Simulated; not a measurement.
Data sheet: Cs (DFT)

Cs:
Space group Im-3m (No. 229); a = 6.012 Å, b = 6.012 Å, c = 6.012 Å, α = 90.00°, β = 90.00°, γ = 90.00°

| atom | site | symmetry | x | y | z |
|---|---|---|---|---|---|
| Cs | 2a | m-3m | 0.0000 | 0.0000 | 0.0000 |
(The calculation used a cell of 1 atom; values per cell refer to that cell.)

Space group Im-3m (No. 229), bcc (W type); conventional cell a = b = c = 6.0116 Å, α = β = γ = 90.00°.

Method: plane-wave PAW PBEsol. Structure relaxed to zero pressure with the same functional. Other levels are named where they apply.

Cell and energy:

Volume per atom: 108.63 Å³
Density: 2.03 g/cm³

Electronic structure:

* **Electronic character**: metallic (no gap)
* **Density of states at the Fermi level**: 1.4 states/eV per atom (mean over ±0.08 eV)
* **Gap with spin–orbit coupling**: none (metallic)

Mechanics:

* **Bulk modulus (Birch–Murnaghan fit)**: 2.0 GPa
* **Pressure derivative B′**: 3.1
* **Elastic constants (relaxed ions, GPa)**: C11 = 2.3, C12 = 1.9, C44 = 1.6
* **Mechanical stability**: stable (all eigenvalues of C positive)
* **Hill bulk and shear moduli**: 2.0 and 0.7 GPa
* **Young's modulus**: 2.0 GPa
* **Poisson's ratio**: 0.34
* **Debye temperature from the elastic constants**: 42.3 K

Phonons:

Dynamical stability on the path: stable (no imaginary branch)
Zero-point energy: 4.4 meV/atom
Vibrational entropy at 300 K: 81.6 J/(K·mol of atoms)

Measured values beside these (the calculation is for a static lattice, so differences also hold thermal and zero-point effects unless the basis says static lattice):

| quantity | measured | PBEsol | basis and source |
|---|---|---|---|
| a (Å) | 6.039 | 6.012 | static lattice; 0 K; as given in Gábor I. Csonka, John P. Perdew, Adrienn Ruzsinszky et al., Physical Review B (2009), arXiv:0903.4037 |
| B₀ (GPa) | 2.1 | 2.0 | static lattice; 0 K; corrected for temperature and zero-point phonon effects; as given in H. Levämäki, M. P. J. Punkkinen, K. Kokko et al., Physical Review B (2014), arXiv:1402.3671 |
| C11 (GPa) | 2.6 | 2.3 | temperature not stated; as given in arXiv:1601.06701 |
| C12 (GPa) | 2.2 | 1.9 | temperature not stated; as given in arXiv:1601.06701 |
| C44 (GPa) | 1.6 | 1.6 | temperature not stated; as given in arXiv:1601.06701 |

The cell was relaxed with PBEsol under the symmetry of its start. As this level gives no gap, shear constants depend on the k-mesh and smearing (Fermi–Dirac, 0.1 eV here). As this level gives no gap, phonon frequencies hold no LO–TO term and depend on the k-mesh and smearing (Fermi–Dirac, 0.1 eV here). Spin–orbit coupling is left out wherever it is not named.

Potentials: the earlier of the program's two PAW sets. The files were generated under PBE; for other functionals the program regenerates the frozen cores, and for LDA and PBEsol the local potential too.
